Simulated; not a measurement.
# Property card for MgS

MgS:
```
CELL_PARAMETERS angstrom
      0.00000     2.60155     2.60155
      2.60155     0.00000     2.60155
      2.60155     2.60155     0.00000
ATOMIC_POSITIONS crystal
  Mg 0.50000 0.50000 0.50000
  S  0.00000 0.00000 0.00000
```

Space group Fm-3m (No. 225), rock salt; conventional cell a = 5.2031 Å, b = 5.2031 Å, c = 5.2031 Å, α = 90.00°, β = 90.00°, γ = 90.00°.

Method: r²SCAN in a plane-wave PAW code. Geometry: relaxed at this level of theory. Other levels are named where they apply.

Cell and energy:

- Volume per atom: 17.61 Å³
- Density: 2.66 g/cm³
- Formation energy from the elements (no fitted shifts): -1.68 eV/atom

Electronic structure:

- Band gap: 3.46 eV (indirect)
- Valence-band maximum: at Γ
- Conduction-band minimum: at X (3 equivalent valleys)
- Smallest direct gap on the standard path: 4.64 eV
- Electron effective mass: 0.30, 0.30, 0.52 mₑ (principal values)
- Hole effective mass, band 1 of 3 at the edge: 0.93 along [100], 7.8 along [110], 2.3 along [111] (mₑ)
- Hole effective mass, band 2 of 3 at the edge: 0.93 along [100], 0.93 along [110], 2.3 along [111] (mₑ)
- Hole effective mass, band 3 of 3 at the edge: 0.28 along [100], 0.22 along [110], 0.21 along [111] (mₑ)

Mechanics:

- Bulk modulus (Birch–Murnaghan fit) = 79.8 GPa
- Pressure derivative B′ = 4.0
- Elastic constants (relaxed ions, GPa) = C11 = 151, C12 = 44.1, C44 = 60.3
- Mechanical stability = stable (all eigenvalues of C positive)
- Hill bulk and shear moduli = 79.8 and 57.5 GPa
- Young's modulus = 139 GPa
- Poisson's ratio = 0.21
- Debye temperature from the elastic constants = 588 K

Measured values beside these (the calculation is for a static lattice, so differences also hold thermal and zero-point effects unless the basis says static lattice):

| quantity | measured | r²SCAN | basis and source |
|---|---|---|---|
| a (Å) | 5.188 | 5.203 | static lattice; 0 K; corrected for zero-point motion; as given in Tamar Goldzak, Xiao Wang, Hong-Zhou Ye et al., The Journal of Chemical Physics (2022), arXiv:2208.04865 |
| B₀ (GPa) | 81.0 | 79.8 | static lattice; 0 K; corrected for zero-point motion; as given in Tamar Goldzak, Xiao Wang, Hong-Zhou Ye et al., The Journal of Chemical Physics (2022), arXiv:2208.04865 |
| ΔH_f (eV/atom) | -1.79 | -1.68 | room temperature; 298 K; as given in Yubo Zhang, Daniil A. Kitchaev, Julia Yang et al., npj Computational Materials (2018), doi:10.1038/s41524-018-0065-z |

Symmetry was held in the r²SCAN relaxation. The references are the lowest solids computed at this level, not always the standard phases.

Potentials: the later of the program's two PAW sets.
